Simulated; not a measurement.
# CH4 (triplet): B97M-V, PBE0, B3LYP over a scan of the distance H1–H2 along a hydrogen transfer, cc-pVDZ, part 2 of 3

Gaussian basis; cc-pVDZ, all electrons in the functionals.

## 13. PBE0, 0.787 Å

in.yaml

```yaml
crystal:
  periodic: [false, false, false]
  atoms:
    - {symbol: H, position_ang: [-1.962126, 0.000000, 0.000000]}
    - {symbol: H, position_ang: [-1.175126, 0.000000, 0.000000]}
    - {symbol: C, position_ang: [0.165874, 0.000000, 0.000000]}
    - {symbol: H, position_ang: [0.580342, 0.000000, 0.996161]}
    - {symbol: H, position_ang: [0.580342, 0.000000, -0.996161]}
basis:
  gaussian: {orbitals: cc-pVDZ}
magnetization: {spin_polarized: true, initial_magnetization: 2}
hamiltonian: {xc: {name: PBE0}}
output: {orbitals: {seedname: orbitals}}
```

Started as:

```console
> dft run in.yaml --threads 1 --pin off --events-out ev --progress --plain --max-ram 2764MiB --backend cpu
```

The program printed, cut to the lines that bear on the results:

```text
Functional definition: PBE0
  name "PBE0"
  cite "Adamo & Barone, J. Chem. Phys. 110, 6158 (1999) doi:10.1063/1.478522"
  cite "Perdew, Burke & Ernzerhof, Phys. Rev. Lett. 77, 3865 (1996) doi:10.1103/PhysRevLett.77.3865"
  parent pbe
[...]
302 factors; integrals over basis functions are off by at most 1.3e-3 eV
[...]
mean field -1095.43263192 eV, -40.2564067123 hartree, gradient 6.8e-5 eV, S^2 2.012015; 0 other end points of the search recorded, 0 dependent functions left out
reference -1095.43265267 eV, -40.2564074746 hartree; 6, 4 occupied and 28, 30 virtual orbitals, 302 factors
Total energy: -1095.43265267 eV, -40.2564074746 hartree
```

Wall time 0.37 s (1 thread of AMD EPYC 7R13, shared host).

From the report: ⟨S²⟩ of the determinant 2.012 (pure triplet: 2.00).

From 0.745 Å: -0.102 eV.

## 14. PBE0, 0.829 Å

in.yaml

```yaml
crystal:
  periodic: [false, false, false]
  atoms:
    - {symbol: H, position_ang: [-1.964765, 0.000000, 0.000000]}
    - {symbol: H, position_ang: [-1.135765, 0.000000, 0.000000]}
    - {symbol: C, position_ang: [0.163235, 0.000000, 0.000000]}
    - {symbol: H, position_ang: [0.577703, 0.000000, 0.996161]}
    - {symbol: H, position_ang: [0.577703, 0.000000, -0.996161]}
basis:
  gaussian: {orbitals: cc-pVDZ}
magnetization: {spin_polarized: true, initial_magnetization: 2}
hamiltonian: {xc: {name: PBE0}}
output: {orbitals: {seedname: orbitals}}
```

Launched as before.

The program printed, cut to the lines that bear on the results:

```text
Functional definition: PBE0
  name "PBE0"
  cite "Adamo & Barone, J. Chem. Phys. 110, 6158 (1999) doi:10.1063/1.478522"
  cite "Perdew, Burke & Ernzerhof, Phys. Rev. Lett. 77, 3865 (1996) doi:10.1103/PhysRevLett.77.3865"
  parent pbe
[...]
301 factors; integrals over basis functions are off by at most 1.4e-3 eV
[...]
mean field -1095.50734504 eV, -40.2591523687 hartree, gradient 7.0e-5 eV, S^2 2.012330; 0 other end points of the search recorded, 0 dependent functions left out
reference -1095.50736635 eV, -40.2591531518 hartree; 6, 4 occupied and 28, 30 virtual orbitals, 301 factors
Total energy: -1095.50736635 eV, -40.2591531518 hartree
```

Run time: 0.4 s. Hardware: 1 thread of AMD EPYC 7R13, shared host.

From the report: ⟨S²⟩ of the determinant 2.012 (pure triplet: 2.00).

From 0.745 Å: -0.177 eV.

The fields below are evaluated on a grid from the run's orbitals.

Frontier orbitals at PBE0/cc-pVDZ (alpha spin), with the share of their density that lies nearest to each atom:

```
orbital  energy (eV)                          lies on
   HOMO        -6.42        H1 46 %; C3 29 %; H2 11 %
   LUMO         2.49  H4, H5 about 41 % each; C3 15 %
```

ELF in a plane through or near 5 of the atoms.

Values, 10 rows by 14 columns:
```
0.00 0.00 0.00 0.00 0.00 0.00 0.00 0.00 0.00 0.00 0.00 0.00 0.00 0.00
0.00 0.00 0.00 0.00 0.00 0.00 0.00 0.00 0.00 0.00 0.00 0.00 0.00 0.00
0.00 0.00 0.00 0.00 0.00 0.00 0.00 0.23 0.76 0.69 0.11 0.00 0.00 0.00
0.00 0.00 0.05 0.57 0.40 0.04 0.02 0.75 0.99 0.98 0.72 0.03 0.00 0.00
0.00 0.03 0.74 0.99 0.99 0.91 0.67 0.62 0.85 0.88 0.35 0.04 0.00 0.00
0.00 0.05 0.83 1.00 1.00 0.96 0.86 0.32 0.28 0.63 0.19 0.03 0.00 0.00
0.00 0.00 0.41 0.94 0.90 0.50 0.17 0.76 1.00 0.99 0.66 0.04 0.00 0.00
0.00 0.00 0.00 0.14 0.10 0.01 0.01 0.65 0.98 0.97 0.56 0.01 0.00 0.00
0.00 0.00 0.00 0.00 0.00 0.00 0.00 0.03 0.20 0.13 0.01 0.00 0.00 0.00
0.00 0.00 0.00 0.00 0.00 0.00 0.00 0.00 0.00 0.00 0.00 0.00 0.00 0.00
```
The map spans 8.4 Å across and 7.2 Å up, centred on the molecule. Atoms in the plane (x, y in Å): H1 (-1.6, 0.0), H2 (-0.8, 0.0), C3 (0.5, 0.0), H4 (0.9, -1.0), H5 (0.9, 1.0).

On the surface of density 0.002 e/bohr³ the electrostatic potential runs from -0.18 to 1.03 V.

The spin density lies nearest to C3 52 %; H1 23 %; H2 10 %; H4, H5 about 8 % each.

## 15. PBE0, 0.871 Å

in.yaml

```yaml
crystal:
  periodic: [false, false, false]
  atoms:
    - {symbol: H, position_ang: [-1.967404, 0.000000, 0.000000]}
    - {symbol: H, position_ang: [-1.096404, 0.000000, 0.000000]}
    - {symbol: C, position_ang: [0.160596, 0.000000, 0.000000]}
    - {symbol: H, position_ang: [0.575064, 0.000000, 0.996161]}
    - {symbol: H, position_ang: [0.575064, 0.000000, -0.996161]}
basis:
  gaussian: {orbitals: cc-pVDZ}
magnetization: {spin_polarized: true, initial_magnetization: 2}
hamiltonian: {xc: {name: PBE0}}
output: {forces: true, orbitals: {seedname: orbitals}}
```

Same command.

The program printed:

```text
Functional definition: PBE0
  name "PBE0"
  cite "Adamo & Barone, J. Chem. Phys. 110, 6158 (1999) doi:10.1063/1.478522"
  cite "Perdew, Burke & Ernzerhof, Phys. Rev. Lett. 77, 3865 (1996) doi:10.1103/PhysRevLett.77.3865"
  parent pbe
  parameter a = 0.25
  parameter kappa = 0.804
  parameter beta = 0.06672455060314922
  exchange = (1 - a)*pbe_x(kappa = kappa, mu = beta*pi^2/3) + a*exact_x
  correlation = pbe_c(beta = beta)
303 factors; integrals over basis functions are off by at most 1.5e-3 eV
mean field evaluation 1: about -1094.0674 eV, gradient 1.6e1 eV
mean field evaluation 2: about -1094.2379 eV, gradient 1.5e1 eV
mean field evaluation 4: about -1095.5653 eV, gradient 2.2e-1 eV
mean field evaluation 8: about -1095.5646 eV, gradient 2.9e-3 eV
mean field -1095.56456283 eV, -40.2612550836 hartree, gradient 7.3e-5 eV, S^2 2.012246; 0 other end points of the search recorded, 0 dependent functions left out
the calculation of the forces begins
reference -1095.56458457 eV, -40.2612558826 hartree; 6, 4 occupied and 28, 30 virtual orbitals, 303 factors
Total energy: -1095.56458457 eV, -40.2612558826 hartree
Atom 0 at    -1.967404     0.000000     0.000000 Å, force    -1.924676     0.000000    -0.000000 eV/Å
Atom 1 at    -1.096404     0.000000     0.000000 Å, force     1.195159    -0.000000    -0.000000 eV/Å
Atom 2 at     0.160596     0.000000     0.000000 Å, force    -0.423555    -0.000000     0.000000 eV/Å
Atom 3 at     0.575064     0.000000     0.996161 Å, force     0.576537     0.000000     0.193670 eV/Å
Atom 4 at     0.575064     0.000000    -0.996161 Å, force     0.576537     0.000000    -0.193670 eV/Å
Dipole moment:     0.136850    -0.000000    -0.000000 e Å
```

Run time: 0.46 s. Hardware: 1 thread of AMD EPYC 7R13, shared host.

From the report: ⟨S²⟩ of the determinant 2.012 (pure triplet: 2.00).

From 0.745 Å: -0.234 eV.

## 16. PBE0, 0.912 Å

in.yaml

```yaml
crystal:
  periodic: [false, false, false]
  atoms:
    - {symbol: H, position_ang: [-1.969980, 0.000000, 0.000000]}
    - {symbol: H, position_ang: [-1.057980, 0.000000, 0.000000]}
    - {symbol: C, position_ang: [0.158020, 0.000000, 0.000000]}
    - {symbol: H, position_ang: [0.572488, 0.000000, 0.996161]}
    - {symbol: H, position_ang: [0.572488, 0.000000, -0.996161]}
basis:
  gaussian: {orbitals: cc-pVDZ}
magnetization: {spin_polarized: true, initial_magnetization: 2}
hamiltonian: {xc: {name: PBE0}}
output: {orbitals: {seedname: orbitals}}
```

Launched as before.

The program printed, cut to the lines that bear on the results:

```text
Functional definition: PBE0
  name "PBE0"
  cite "Adamo & Barone, J. Chem. Phys. 110, 6158 (1999) doi:10.1063/1.478522"
  cite "Perdew, Burke & Ernzerhof, Phys. Rev. Lett. 77, 3865 (1996) doi:10.1103/PhysRevLett.77.3865"
  parent pbe
[...]
304 factors; integrals over basis functions are off by at most 1.2e-3 eV
[...]
mean field -1095.60717772 eV, -40.2628211520 hartree, gradient 7.5e-5 eV, S^2 2.011779; 0 other end points of the search recorded, 0 dependent functions left out
reference -1095.60719976 eV, -40.2628219619 hartree; 6, 4 occupied and 28, 30 virtual orbitals, 304 factors
Total energy: -1095.60719976 eV, -40.2628219619 hartree
```

Wall time 0.41 s (1 thread of AMD EPYC 7R13, shared host).

From the report: ⟨S²⟩ of the determinant 2.012 (pure triplet: 2.00).

From 0.745 Å: -0.276 eV.

## 17. PBE0, 0.954 Å

in.yaml

```yaml
crystal:
  periodic: [false, false, false]
  atoms:
    - {symbol: H, position_ang: [-1.972619, 0.000000, 0.000000]}
    - {symbol: H, position_ang: [-1.018619, 0.000000, 0.000000]}
    - {symbol: C, position_ang: [0.155381, 0.000000, 0.000000]}
    - {symbol: H, position_ang: [0.569849, 0.000000, 0.996161]}
    - {symbol: H, position_ang: [0.569850, 0.000000, -0.996161]}
basis:
  gaussian: {orbitals: cc-pVDZ}
magnetization: {spin_polarized: true, initial_magnetization: 2}
hamiltonian: {xc: {name: PBE0}}
output: {orbitals: {seedname: orbitals}}
```

Same command.

The program printed, cut to the lines that bear on the results:

```text
Functional definition: PBE0
  name "PBE0"
  cite "Adamo & Barone, J. Chem. Phys. 110, 6158 (1999) doi:10.1063/1.478522"
  cite "Perdew, Burke & Ernzerhof, Phys. Rev. Lett. 77, 3865 (1996) doi:10.1103/PhysRevLett.77.3865"
  parent pbe
[...]
304 factors; integrals over basis functions are off by at most 1.2e-3 eV
[...]
mean field -1095.63566728 eV, -40.2638681241 hartree, gradient 7.4e-5 eV, S^2 2.010991; 0 other end points of the search recorded, 0 dependent functions left out
reference -1095.63568953 eV, -40.2638689417 hartree; 6, 4 occupied and 28, 30 virtual orbitals, 304 factors
Total energy: -1095.63568953 eV, -40.2638689417 hartree
```

Wall time 0.4 s (1 thread of AMD EPYC 7R13, shared host).

From the report: ⟨S²⟩ of the determinant 2.011 (pure triplet: 2.00).

From 0.745 Å: -0.305 eV.

The fields below are evaluated on a grid from the run's orbitals.

Frontier orbitals at PBE0/cc-pVDZ (alpha spin), with the share of their density that lies nearest to each atom:

```
orbital  energy (eV)                                  lies on
 HOMO-1        -7.12  C3 69 %; H4, H5 about 11 % each; H2 9 %
   HOMO        -6.65                H1 56 %; C3 23 %; H2 10 %
   LUMO         2.52          H4, H5 about 40 % each; C3 15 %
```

ELF in a plane through or near 5 of the atoms.

Values, 10 rows by 14 columns:
```
0.00 0.00 0.00 0.00 0.00 0.00 0.00 0.00 0.00 0.00 0.00 0.00 0.00 0.00
0.00 0.00 0.00 0.00 0.00 0.00 0.00 0.00 0.00 0.00 0.00 0.00 0.00 0.00
0.00 0.00 0.00 0.01 0.31 0.80 0.51 0.03 0.00 0.00 0.01 0.00 0.00 0.00
0.00 0.00 0.00 0.18 0.94 0.99 0.95 0.19 0.01 0.17 0.70 0.45 0.01 0.00
0.00 0.00 0.00 0.09 0.63 0.93 0.62 0.70 0.79 0.95 1.00 0.99 0.35 0.00
0.00 0.00 0.00 0.06 0.35 0.72 0.40 0.82 0.96 0.98 1.00 0.99 0.46 0.00
0.00 0.00 0.00 0.17 0.91 1.00 0.93 0.34 0.24 0.69 0.96 0.91 0.11 0.00
0.00 0.00 0.00 0.09 0.86 0.98 0.89 0.13 0.00 0.05 0.27 0.10 0.00 0.00
0.00 0.00 0.00 0.00 0.04 0.26 0.13 0.01 0.00 0.00 0.00 0.00 0.00 0.00
0.00 0.00 0.00 0.00 0.00 0.00 0.00 0.00 0.00 0.00 0.00 0.00 0.00 0.00
```
The map spans 8.5 Å across and 7.2 Å up, centred on the molecule. Atoms in the plane (x, y in Å): H1 (1.6, 0.0), H2 (0.7, 0.0), C3 (-0.5, 0.0), H4 (-0.9, 1.0), H5 (-0.9, -1.0).

On the surface of density 0.002 e/bohr³ the electrostatic potential runs from -0.22 to 1.01 V.

The spin density lies nearest to C3 48 %; H1 31 %; H2, H4, H5 about 7 % each.

## 18. PBE0, 0.996 Å

in.yaml

```yaml
crystal:
  periodic: [false, false, false]
  atoms:
    - {symbol: H, position_ang: [-1.975257, 0.000000, 0.000000]}
    - {symbol: H, position_ang: [-0.979257, 0.000000, 0.000000]}
    - {symbol: C, position_ang: [0.152743, 0.000000, 0.000000]}
    - {symbol: H, position_ang: [0.567211, 0.000000, 0.996161]}
    - {symbol: H, position_ang: [0.567211, 0.000000, -0.996161]}
basis:
  gaussian: {orbitals: cc-pVDZ}
magnetization: {spin_polarized: true, initial_magnetization: 2}
hamiltonian: {xc: {name: PBE0}}
output: {orbitals: {seedname: orbitals}}
```

The command is unchanged.

The program printed, cut to the lines that bear on the results:

```text
Functional definition: PBE0
  name "PBE0"
  cite "Adamo & Barone, J. Chem. Phys. 110, 6158 (1999) doi:10.1063/1.478522"
  cite "Perdew, Burke & Ernzerhof, Phys. Rev. Lett. 77, 3865 (1996) doi:10.1103/PhysRevLett.77.3865"
  parent pbe
[...]
304 factors; integrals over basis functions are off by at most 1.2e-3 eV
[...]
mean field -1095.64229927 eV, -40.2641118450 hartree, gradient 7.1e-5 eV, S^2 2.010023; 0 other end points of the search recorded, 0 dependent functions left out
reference -1095.64232165 eV, -40.2641126677 hartree; 6, 4 occupied and 28, 30 virtual orbitals, 304 factors
Total energy: -1095.64232165 eV, -40.2641126677 hartree
```

Wall time 0.43 s (1 thread of AMD EPYC 7R13, shared host).

From the report: ⟨S²⟩ of the determinant 2.010 (pure triplet: 2.00).

From 0.745 Å: -0.312 eV.

## 19. PBE0, 1.038 Å

in.yaml

```yaml
crystal:
  periodic: [false, false, false]
  atoms:
    - {symbol: H, position_ang: [-1.977896, 0.000000, 0.000000]}
    - {symbol: H, position_ang: [-0.939896, 0.000000, 0.000000]}
    - {symbol: C, position_ang: [0.150104, 0.000000, 0.000000]}
    - {symbol: H, position_ang: [0.564572, 0.000000, 0.996161]}
    - {symbol: H, position_ang: [0.564572, 0.000000, -0.996161]}
basis:
  gaussian: {orbitals: cc-pVDZ}
magnetization: {spin_polarized: true, initial_magnetization: 2}
hamiltonian: {xc: {name: PBE0}}
output: {orbitals: {seedname: orbitals}}
```

Launched as before.

The program printed, cut to the lines that bear on the results:

```text
Functional definition: PBE0
  name "PBE0"
  cite "Adamo & Barone, J. Chem. Phys. 110, 6158 (1999) doi:10.1063/1.478522"
  cite "Perdew, Burke & Ernzerhof, Phys. Rev. Lett. 77, 3865 (1996) doi:10.1103/PhysRevLett.77.3865"
  parent pbe
[...]
303 factors; integrals over basis functions are off by at most 1.4e-3 eV
[...]
mean field -1095.61607166 eV, -40.2631479983 hartree, gradient 6.8e-5 eV, S^2 2.009007; 0 other end points of the search recorded, 0 dependent functions left out
reference -1095.61609414 eV, -40.2631488245 hartree; 6, 4 occupied and 28, 30 virtual orbitals, 303 factors
Total energy: -1095.61609414 eV, -40.2631488245 hartree
```

Wall time 0.37 s (1 thread of AMD EPYC 7R13, shared host).

From the report: ⟨S²⟩ of the determinant 2.009 (pure triplet: 2.00).

From 0.745 Å: -0.285 eV.

Orbitals, density, ELF and potential are computed afterwards from the orbital file.

Frontier orbitals at PBE0/cc-pVDZ (alpha spin), with the share of their density that lies nearest to each atom:

```
orbital  energy (eV)                                  lies on
 HOMO-1        -7.08  C3 69 %; H4, H5 about 11 % each; H2 9 %
   HOMO        -6.91                 H1 62 %; C3 19 %; H2 9 %
   LUMO         2.56          H4, H5 about 40 % each; C3 15 %
```

ELF in a plane through or near 5 of the atoms.

Ten even steps from '0' (0.00) to '9' (1.00):
```
0000000000000000000000000000
0000000000000000000000000000
0000000000000000000000000000
0000000000000001221000000000
0000000000000025786300000000
0000012310000159999840000000
0000157751000269999961000000
0001799996322369999951000000
0003999999778766898620000000
0004999999899844375310000000
0004999999899844275310000000
0003999999778766898620000000
0001799996222369999951000000
0000157751000269999961000000
0000002210000159999840000000
0000000000000025786200000000
0000000000000001221000000000
0000000000000000000000000000
0000000000000000000000000000
0000000000000000000000000000
```
The map spans 8.5 Å across and 7.2 Å up, centred on the molecule. Atoms in the plane (x, y in Å): H1 (-1.7, 0.0), H2 (-0.6, 0.0), C3 (0.5, 0.0), H4 (0.9, -1.0), H5 (0.9, 1.0).

On the surface of density 0.002 e/bohr³ the electrostatic potential runs from -0.22 to 0.98 V.

The spin density lies nearest to C3 45 %; H1 35 %; H2, H4, H5 about 7 % each.

## 20. B3LYP, 0.693 Å

in.yaml

```yaml
crystal:
  periodic: [false, false, false]
  atoms:
    - {symbol: H, position_ang: [-1.956220, 0.000000, 0.000000]}
    - {symbol: H, position_ang: [-1.263220, 0.000000, 0.000000]}
    - {symbol: C, position_ang: [0.171780, 0.000000, 0.000000]}
    - {symbol: H, position_ang: [0.586248, 0.000000, 0.996161]}
    - {symbol: H, position_ang: [0.586248, 0.000000, -0.996161]}
basis:
  gaussian: {orbitals: cc-pVDZ}
magnetization: {spin_polarized: true, initial_magnetization: 2}
hamiltonian: {xc: {name: B3LYP}}
```

Launched as before.

The program printed, cut to the lines that bear on the results:

```text
Functional definition: B3LYP
  name "B3LYP"
  cite "Stephens, Devlin, Chabalowski & Frisch, J. Phys. Chem. 98, 11623 (1994) doi:10.1021/j100096a001"
  cite "Becke, Phys. Rev. A 38, 3098 (1988) doi:10.1103/PhysRevA.38.3098"
  cite "Lee, Yang & Parr, Phys. Rev. B 37, 785 (1988) doi:10.1103/PhysRevB.37.785"
  cite "Vosko, Wilk & Nusair, Can. J. Phys. 58, 1200 (1980) doi:10.1139/p80-159"
[...]
302 factors; integrals over basis functions are off by at most 1.4e-3 eV
[...]
mean field -1096.77378737 eV, -40.3056932657 hartree, gradient 6.5e-5 eV, S^2 2.008386; 0 other end points of the search recorded, 0 dependent functions left out
reference -1096.77396462 eV, -40.3056997797 hartree; 6, 4 occupied and 28, 30 virtual orbitals, 302 factors
Total energy: -1096.77396462 eV, -40.3056997797 hartree
```

It took 0.52 s on 1 thread of AMD EPYC 7R13, shared host.

From the report: ⟨S²⟩ of the determinant 2.008 (pure triplet: 2.00).

## 21. B3LYP, 0.745 Å

in.yaml

```yaml
crystal:
  periodic: [false, false, false]
  atoms:
    - {symbol: H, position_ang: [-1.959487, 0.000000, 0.000000]}
    - {symbol: H, position_ang: [-1.214487, 0.000000, 0.000000]}
    - {symbol: C, position_ang: [0.168513, 0.000000, 0.000000]}
    - {symbol: H, position_ang: [0.582981, 0.000000, 0.996161]}
    - {symbol: H, position_ang: [0.582981, 0.000000, -0.996161]}
basis:
  gaussian: {orbitals: cc-pVDZ}
magnetization: {spin_polarized: true, initial_magnetization: 2}
hamiltonian: {xc: {name: B3LYP}}
```

The command is unchanged.

The program printed, cut to the lines that bear on the results:

```text
Functional definition: B3LYP
  name "B3LYP"
  cite "Stephens, Devlin, Chabalowski & Frisch, J. Phys. Chem. 98, 11623 (1994) doi:10.1021/j100096a001"
  cite "Becke, Phys. Rev. A 38, 3098 (1988) doi:10.1103/PhysRevA.38.3098"
  cite "Lee, Yang & Parr, Phys. Rev. B 37, 785 (1988) doi:10.1103/PhysRevB.37.785"
  cite "Vosko, Wilk & Nusair, Can. J. Phys. 58, 1200 (1980) doi:10.1139/p80-159"
[...]
302 factors; integrals over basis functions are off by at most 1.3e-3 eV
[...]
mean field -1096.95667540 eV, -40.3124142772 hartree, gradient 6.8e-5 eV, S^2 2.009169; 0 other end points of the search recorded, 0 dependent functions left out
reference -1096.95685801 eV, -40.3124209878 hartree; 6, 4 occupied and 28, 30 virtual orbitals, 302 factors
Total energy: -1096.95685801 eV, -40.3124209878 hartree
```

Wall time 0.43 s (1 thread of AMD EPYC 7R13, shared host).

From the report: ⟨S²⟩ of the determinant 2.009 (pure triplet: 2.00).

## 22. B3LYP, 0.787 Å

in.yaml

```yaml
crystal:
  periodic: [false, false, false]
  atoms:
    - {symbol: H, position_ang: [-1.962126, 0.000000, 0.000000]}
    - {symbol: H, position_ang: [-1.175126, 0.000000, 0.000000]}
    - {symbol: C, position_ang: [0.165874, 0.000000, 0.000000]}
    - {symbol: H, position_ang: [0.580342, 0.000000, 0.996161]}
    - {symbol: H, position_ang: [0.580342, 0.000000, -0.996161]}
basis:
  gaussian: {orbitals: cc-pVDZ}
magnetization: {spin_polarized: true, initial_magnetization: 2}
hamiltonian: {xc: {name: B3LYP}}
```

Same command.

The program printed, cut to the lines that bear on the results:

```text
Functional definition: B3LYP
  name "B3LYP"
  cite "Stephens, Devlin, Chabalowski & Frisch, J. Phys. Chem. 98, 11623 (1994) doi:10.1021/j100096a001"
  cite "Becke, Phys. Rev. A 38, 3098 (1988) doi:10.1103/PhysRevA.38.3098"
  cite "Lee, Yang & Parr, Phys. Rev. B 37, 785 (1988) doi:10.1103/PhysRevB.37.785"
  cite "Vosko, Wilk & Nusair, Can. J. Phys. 58, 1200 (1980) doi:10.1139/p80-159"
[...]
302 factors; integrals over basis functions are off by at most 1.3e-3 eV
[...]
mean field -1097.05432149 eV, -40.3160027045 hartree, gradient 7.0e-5 eV, S^2 2.009665; 0 other end points of the search recorded, 0 dependent functions left out
reference -1097.05450770 eV, -40.3160095478 hartree; 6, 4 occupied and 28, 30 virtual orbitals, 302 factors
Total energy: -1097.05450770 eV, -40.3160095478 hartree
```

Run time: 0.4 s. Hardware: 1 thread of AMD EPYC 7R13, shared host.

From the report: ⟨S²⟩ of the determinant 2.010 (pure triplet: 2.00).

From 0.745 Å: -0.098 eV.

## 23. B3LYP, 0.829 Å

in.yaml

```yaml
crystal:
  periodic: [false, false, false]
  atoms:
    - {symbol: H, position_ang: [-1.964765, 0.000000, 0.000000]}
    - {symbol: H, position_ang: [-1.135765, 0.000000, 0.000000]}
    - {symbol: C, position_ang: [0.163235, 0.000000, 0.000000]}
    - {symbol: H, position_ang: [0.577703, 0.000000, 0.996161]}
    - {symbol: H, position_ang: [0.577703, 0.000000, -0.996161]}
basis:
  gaussian: {orbitals: cc-pVDZ}
magnetization: {spin_polarized: true, initial_magnetization: 2}
hamiltonian: {xc: {name: B3LYP}}
```

Same command.

The program printed, cut to the lines that bear on the results:

```text
Functional definition: B3LYP
  name "B3LYP"
  cite "Stephens, Devlin, Chabalowski & Frisch, J. Phys. Chem. 98, 11623 (1994) doi:10.1021/j100096a001"
  cite "Becke, Phys. Rev. A 38, 3098 (1988) doi:10.1103/PhysRevA.38.3098"
  cite "Lee, Yang & Parr, Phys. Rev. B 37, 785 (1988) doi:10.1103/PhysRevB.37.785"
  cite "Vosko, Wilk & Nusair, Can. J. Phys. 58, 1200 (1980) doi:10.1139/p80-159"
[...]
301 factors; integrals over basis functions are off by at most 1.4e-3 eV
[...]
mean field -1097.12467537 eV, -40.3185881621 hartree, gradient 7.1e-5 eV, S^2 2.009927; 0 other end points of the search recorded, 0 dependent functions left out
reference -1097.12486435 eV, -40.3185951068 hartree; 6, 4 occupied and 28, 30 virtual orbitals, 301 factors
Total energy: -1097.12486435 eV, -40.3185951068 hartree
```

It took 0.47 s on 1 thread of AMD EPYC 7R13, shared host.

From the report: ⟨S²⟩ of the determinant 2.010 (pure triplet: 2.00).

From 0.745 Å: -0.168 eV.

(Part 2 of 3 ends here.)
